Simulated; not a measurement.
C$_{2}$H$_{5}$FO, singlet: a pair in one relaxed arrangement.

in.yaml

```yaml
crystal:
  periodic: [false, false, false]
  atoms:
    - {symbol: F, position_ang: [-0.618160, -0.388828, -2.465098]}
    - {symbol: H, position_ang: [-0.244623, 0.274800, -1.902732]}
    - {symbol: C, position_ang: [-0.090132, -0.576388, 0.772513]}
    - {symbol: C, position_ang: [0.390205, 0.778857, 0.399532]}
    - {symbol: O, position_ang: [0.369292, 1.243060, -0.716443]}
    - {symbol: H, position_ang: [-0.480880, -1.117690, -0.087676]}
    - {symbol: H, position_ang: [-0.858338, -0.479427, 1.546477]}
    - {symbol: H, position_ang: [0.736474, -1.130169, 1.229609]}
    - {symbol: H, position_ang: [0.796263, 1.395883, 1.223818]}
basis:
  gaussian: {orbitals: "def2-QZVPPD.json"}
correlation: {method: mp2}
```

The basis file named in the input lies beside it (Basis Set Exchange, JSON).

Launched with

```bash
dft run in.yaml --threads 4 --pin off --events-out ev --progress --plain --max-ram 9574MiB
```

The run's output:

```
Functional definition: HF
  name "HF"
  cite "Fock, Z. Phys. 61, 126 (1930) doi:10.1007/BF01340294"
  parent pbe
  exchange = exact_x
  correlation = 0
2471 factors; integrals over basis functions are off by at most 7.5e-4 eV
mean field evaluation 1: about -6882.7781 eV, gradient 4.2e1 eV
mean field evaluation 2: about -6882.8356 eV, gradient 4.2e1 eV
mean field evaluation 4: about -6886.3068 eV, gradient 4.2e0 eV
mean field evaluation 8: about -6886.3756 eV, gradient 2.5e-1 eV
mean field -6886.37592573 eV, -253.0696475173 hartree, gradient 1.4e-6 eV, S^2 0.000000; 0 other end points of the search recorded, 0 dependent functions left out
4 core orbitals not correlated: weight in the atoms' cores, before any rotation towards them, 1.000 or more for the frozen orbitals, at most 0.000 for the correlated occupied ones
reference -6886.37592573 eV, -253.0696475173 hartree; 13, 13 occupied and 406, 406 virtual orbitals, 2471 factors
second order -24.68570651 eV of doubles, -0.00000000 eV of singles
Total energy: -6911.06163224 eV, -253.9768304991 hartree
```

The lines “mean field evaluation” count trial sets of orbitals through the whole run, from several starts and some on an approximate energy, so they need not fall steadily or lie above the final value.

The run took 10 s on 4 CPU threads of an Intel Xeon 6975P-C (shared host), with 1.7 GiB of host memory at its peak.
